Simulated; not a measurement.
# H2S (triplet): correlated methods under varied settings at distance H1–H2 along a hydrogen transfer = 1.012 Å

What do other methods and options give for H2S (triplet) at this geometry, and how long do they take?

Program: an electronic-structure code, Gaussian basis. Level of theory: the settings change from run to run. These are calculated values, not measurements.

3 further runs of the same task are left out: 3 that didn't finish.

### 1 What is computed

The geometry derives from fragments relaxed apart (PBE0/def2-TZVP) and kept rigid, so it is no stationary point. A hydrogen atom is moved between rigid fragments.

3 atoms, charge 0, spin multiplicity 3.

Atoms are counted from 1 here; the program's logs count them from 0.

No contacts short enough for the rule that draws bonds.

### 2 CASCI(2,3)/def2-mTZVP

in.yaml

```yaml
crystal:
  periodic: [false, false, false]
  atoms:
    - {symbol: H, position_ang: [0.000000, 0.000000, -1.253333]}
    - {symbol: H, position_ang: [0.000000, 0.000000, -0.241333]}
    - {symbol: S, position_ang: [0.000000, 0.000000, 1.494667]}
basis:
  gaussian: {orbitals: def2-mTZVP, point_charges: [{charge: -1.00, position_ang: [3.458, -0.096, 0.512]}]}
magnetization: {spin_polarized: false, initial_magnetization: 2}
correlation: {active_space: {window: {electrons: 2, orbitals: 3}, fixed_orbitals: true, states: [{multiplicity: 3, weights: [1, 1, 0.5]}], root: 1}}
scf: {lower_state_search: full}
output: {forces: true}
```

Run with:

```console
$ dft run in.yaml --threads 1 --pin off --events-out ev --progress --plain --max-ram 2393MiB
```

Log:

```text
Functional definition: HF
  name "HF"
  cite "Fock, Z. Phys. 61, 126 (1930) doi:10.1007/BF01340294"
  parent pbe
  exchange = exact_x
  correlation = 0
398 factors; integrals over basis functions are off by at most 2.3e-7 eV
mean field evaluation 1: about -10845.2592 eV, gradient 6.6e0 eV
mean field evaluation 2: about -10845.2593 eV, gradient 6.6e0 eV
mean field evaluation 4: about -10845.6747 eV, gradient 9.1e-1 eV
mean field evaluation 8: about -10845.7136 eV, gradient 1.6e-2 eV
mean field evaluation 16: about -10845.7050 eV, gradient 6.9e-1 eV
mean field evaluation 32: about -10845.4550 eV, gradient 3.9e-5 eV
mean field evaluation 64: about -10845.6800 eV, gradient 1.1e0 eV
mean field evaluation 96: about -10845.4550 eV, gradient 8.3e-4 eV
mean field evaluation 128: about -10845.1914 eV, gradient 5.7e0 eV
mean field -10845.71359839 eV, -398.5726232521 hartree, gradient 1.5e-6 eV, S^2 2.000000; 13 other end points of the search recorded, 0 dependent functions left out
reference -10845.71359839 eV, -398.5726232521 hartree; 10, 8 occupied and 18, 20 virtual orbitals, 398 factors
state -10845.71359839 eV, -398.5726232521 hartree
state -10835.82688202 eV, -398.2092931271 hartree
state -10834.17672094 eV, -398.1486508259 hartree
the calculation of the forces begins
Total energy: -10835.82688202 eV, -398.2092931271 hartree
Atom 0 at     0.000000     0.000000    -1.253333 Å, force     0.022715    -0.000631    -3.351893 eV/Å
Atom 1 at     0.000000     0.000000    -0.241333 Å, force    -0.123867     0.003439     8.222670 eV/Å
Atom 2 at     0.000000     0.000000     1.494667 Å, force     0.402691    -0.011179    -5.000599 eV/Å
Dipole moment:     0.100795    -0.002798     0.439685 e Å
```

Run time: 0.51 s. Hardware: 1 thread of Arm Neoverse V1, shared host.

From the report: 9 determinants; active occupations (of the averaged states) 0.80, 0.60, 0.60.

### 3 CCSD on UHF/def2-SVP

in.yaml

```yaml
crystal:
  periodic: [false, false, false]
  atoms:
    - {symbol: H, position_ang: [0.000000, 0.000000, -1.253333]}
    - {symbol: H, position_ang: [0.000000, 0.000000, -0.241333]}
    - {symbol: S, position_ang: [0.000000, 0.000000, 1.494667]}
basis:
  gaussian: {orbitals: def2-SVP}
magnetization: {spin_polarized: true, initial_magnetization: 2}
correlation: {method: ccsd, electrons: all, diis_vectors: 1}
output: {forces: true}
```

Launched as before.

Log:

```text
Functional definition: HF
  name "HF"
  cite "Fock, Z. Phys. 61, 126 (1930) doi:10.1007/BF01340294"
  parent pbe
  exchange = exact_x
  correlation = 0
264 factors; integrals over basis functions are off by at most 1.3e-3 eV
mean field evaluation 1: about -10841.7856 eV, gradient 6.2e0 eV
mean field evaluation 2: about -10841.7996 eV, gradient 6.2e0 eV
mean field evaluation 4: about -10842.3161 eV, gradient 1.1e0 eV
mean field evaluation 8: about -10842.3441 eV, gradient 3.5e-3 eV
mean field evaluation 16: about -10842.3378 eV, gradient 4.9e-1 eV
mean field evaluation 32: about -10841.7557 eV, gradient 5.8e-2 eV
mean field evaluation 64: about -10842.3435 eV, gradient 2.5e-1 eV
mean field evaluation 96: about -10842.3441 eV, gradient 3.8e-4 eV
mean field evaluation 128: about -10841.7536 eV, gradient 1.8e-1 eV
mean field -10842.34408336 eV, -398.4487958587 hartree, gradient 8.2e-6 eV, S^2 2.061716; 9 other end points of the search recorded, 0 dependent functions left out
determinant -10842.34408336 eV, -398.4487958587 hartree, with singles and doubles -10846.47452889 eV, -398.6005869323 hartree
determinant -10841.75576211 eV, -398.4271754514 hartree, with singles and doubles -10845.89628780 eV, -398.5793369641 hartree
reference -10842.34408336 eV, -398.4487958587 hartree; 10, 8 occupied and 18, 20 virtual orbitals, 264 factors
second order -3.37360839 eV of doubles, -0.00000000 eV of singles
cycle   1  -4.13052099 eV  change   -7.5e-5 eV  update   3.1e-4
cycle   2  -4.13049929 eV  change    2.2e-5 eV  update   2.0e-4
cycle   3  -4.13047813 eV  change    2.1e-5 eV  update   7.9e-5
cycle   4  -4.13047316 eV  change    5.0e-6 eV  update   3.3e-5
cycle   5  -4.13048834 eV  change   -1.5e-5 eV  update   1.6e-5
cycle   6  -4.13049681 eV  change   -8.5e-6 eV  update   7.0e-6
cycle   7  -4.13050106 eV  change   -4.2e-6 eV  update   3.1e-6
cycle   8  -4.13050201 eV  change   -9.5e-7 eV  update   1.5e-6
cycle   9  -4.13050242 eV  change   -4.1e-7 eV  update   7.4e-7
cycle  10  -4.13050228 eV  change    1.3e-7 eV  update   3.2e-7
the calculation of the forces begins
Total energy: -10846.47458564 eV, -398.6005890178 hartree
Atom 0 at     0.000000     0.000000    -1.253333 Å, force     0.000000    -0.000000     2.678351 eV/Å
Atom 1 at     0.000000     0.000000    -0.241333 Å, force     0.000000     0.000000    -2.971843 eV/Å
Atom 2 at     0.000000     0.000000     1.494667 Å, force    -0.000000     0.000000     0.293493 eV/Å
Dipole moment:    -0.000000     0.000000    -0.060983 e Å
```

Wall time 1.6 s (1 thread of Arm Neoverse V1, shared host).

From the report: ⟨S²⟩ of the determinant 2.062 (pure triplet: 2.00); correlation -4.1305 eV; T1 0.013; largest double amplitude 0.09.

### 4 CISDT/6-31G

in.yaml

```yaml
crystal:
  periodic: [false, false, false]
  atoms:
    - {symbol: H, position_ang: [0.000000, 0.000000, -1.253333]}
    - {symbol: H, position_ang: [0.000000, 0.000000, -0.241333]}
    - {symbol: S, position_ang: [0.000000, 0.000000, 1.494667]}
basis:
  gaussian: {orbitals: 6-31G}
magnetization: {spin_polarized: false, initial_magnetization: 2}
hamiltonian: {pseudopotentials: {relativity: scalar}}
correlation: {active_space: {ras: {orbitals: [3, 2, 7], electrons: 8, max_holes: 3, max_particles: 3}, fixed_orbitals: true}}
```

Launched as before.

Log:

```text
Functional definition: HF
  name "HF"
  cite "Fock, Z. Phys. 61, 126 (1930) doi:10.1007/BF01340294"
  parent pbe
  exchange = exact_x
  correlation = 0
204 factors; integrals over basis functions are off by at most 6.5e-4 eV
mean field evaluation 1: about -10870.5680 eV, gradient 6.0e0 eV
mean field evaluation 2: about -10870.5689 eV, gradient 6.0e0 eV
mean field evaluation 4: about -10870.9625 eV, gradient 9.6e-1 eV
mean field evaluation 8: about -10871.0121 eV, gradient 7.9e-4 eV
mean field evaluation 16: about -10871.0121 eV, gradient 2.6e-4 eV
mean field evaluation 32: about -10871.0072 eV, gradient 2.1e-1 eV
mean field -10871.01206979 eV, -399.5023249280 hartree, gradient 3.3e-6 eV, S^2 2.000000; 9 other end points of the search recorded, 0 dependent functions left out
reference -10871.01206979 eV, -399.5023249280 hartree; 10, 8 occupied and 7, 9 virtual orbitals, 204 factors
state -10872.74872055 eV, -399.5661456665 hartree
Total energy: -10872.74872055 eV, -399.5661456665 hartree
Relativity: scalar
```

Run time: 0.66 s. Hardware: 1 thread of Arm Neoverse V1, shared host.

From the report: 7,600 determinants.

### 5 NEVPT2(4,4)/6-31++G**

in.yaml

```yaml
crystal:
  periodic: [false, false, false]
  atoms:
    - {symbol: H, position_ang: [0.000000, 0.000000, -1.253333]}
    - {symbol: H, position_ang: [0.000000, 0.000000, -0.241333]}
    - {symbol: S, position_ang: [0.000000, 0.000000, 1.494667]}
basis:
  gaussian: {orbitals: "6-31++G**", fitting: {mean_field: def2-universal-jkfit}}
magnetization: {spin_polarized: false, initial_magnetization: 2}
correlation: {method: sc_nevpt2, electrons: outside_noble_gas, active_space: {window: {electrons: 4, orbitals: 4}}}
output: {forces: true}
```

The command is unchanged.

Log:

```text
Functional definition: HF
  name "HF"
  cite "Fock, Z. Phys. 61, 126 (1930) doi:10.1007/BF01340294"
  parent pbe
  exchange = exact_x
  correlation = 0
164 factors; integrals over basis functions are off by at most 3.6e-1 eV
mean field evaluation 1: about -10844.5817 eV, gradient 6.1e0 eV
mean field evaluation 2: about -10844.9319 eV, gradient 1.8e0 eV
mean field evaluation 4: about -10845.0021 eV, gradient 5.3e-1 eV
mean field evaluation 8: about -10845.0149 eV, gradient 2.6e-6 eV
mean field evaluation 16: about -10844.6030 eV, gradient 5.3e-7 eV
mean field evaluation 32: about -10844.7583 eV, gradient 2.6e0 eV
mean field -10845.01486092 eV, -398.5469451238 hartree, gradient 2.6e-6 eV, S^2 2.000000; 9 other end points of the search recorded, 0 dependent functions left out
reference -10845.01486092 eV, -398.5469451238 hartree; 10, 8 occupied and 25, 27 virtual orbitals, 164 factors
state -10845.82822788 eV, -398.5768358084 hartree
state -10845.82822788 eV, -398.5768358084 hartree; corrected -10848.54887275 eV, -398.6768176630 hartree
state -10845.21365366 eV, -398.5542506223 hartree
state -10845.21365366 eV, -398.5542506223 hartree; corrected -10848.35307245 eV, -398.6696221345 hartree
state -10845.82822788 eV, -398.5768358084 hartree; corrected -10848.54887275 eV, -398.6768176630 hartree
the calculation of the forces begins
Total energy: -10848.54887275 eV, -398.6768176630 hartree
Atom 0 at     0.000000     0.000000    -1.253333 Å, force     0.000000    -0.000000     2.583669 eV/Å
Atom 1 at     0.000000     0.000000    -0.241333 Å, force    -0.000000     0.000000    -2.849408 eV/Å
Atom 2 at     0.000000     0.000000     1.494667 Å, force     0.000000    -0.000000     0.265739 eV/Å
Dipole moment:    -0.000000     0.000000    -0.103424 e Å
```

It took 0.75 s on 1 thread of Arm Neoverse V1, shared host.

From the report: 18 determinants; active occupations 1.95, 1.00, 1.00, 0.05.

### 6 The runs in one table

| level | correlated | functions | energy (eV) | time |
| --- | --- | --- | --- | --- |
| CASCI(2,3)/def2-mTZVP (excited root 1 of an average, beside a point charge) |  | 28 | -10835.8269 | 0.51 s |
| CCSD on UHF/def2-SVP | all | 28 | -10846.4746 | 1.6 s |
| CISDT/6-31G (relativity set) | outside noble gas | 17 | -10872.7487 | 0.66 s |
| NEVPT2(4,4)/6-31++G** | outside noble gas | 35 | -10848.5489 | 0.75 s |

### 7 Results

```
quantity                                                                                value
    runs                                                                                    4
quickest  CASCI(2,3)/def2-mTZVP (excited root 1 of an average, beside a point charge), 0.51 s
 slowest                                                          CCSD on UHF/def2-SVP, 1.6 s
```

In words: Total energies in different bases, with other cores or another treatment of relativity can't be set against each other. CCSD on UHF/def2-SVP took 3 times as long as CASCI(2,3)/def2-mTZVP (excited root 1 of an average, beside a point charge); the jobs differ in more than the method.
